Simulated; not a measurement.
According to plane-wave PAW r²SCAN, C in the graphite structure (P6_3/mmc) relaxes to a = 2.456 Å, c = 7.079 Å. C on 2b has 3 nearest neighbours from 1.42 Å (trigonal planar); C on 2c has 3 nearest neighbours from 1.42 Å (trigonal planar).

Electronic character: no gap, with almost no states at the Fermi level (zero-gap or semimetallic).

Measured, for comparison: c (Å) 6.670 [0 K or low temperature; as given in Kristian Berland, Øyvind Borck, Per Hyldgaard, Computer Physics Communications (2010), arXiv:1007.3305] against 7.079. The calculation is for a static lattice.

The cell was relaxed with r²SCAN under the symmetry of its start. A crystal of weakly bound layers computed without a dispersion correction: the cell and the soft elastic constants depend strongly on that.

Potentials: the later of the program's two PAW sets.
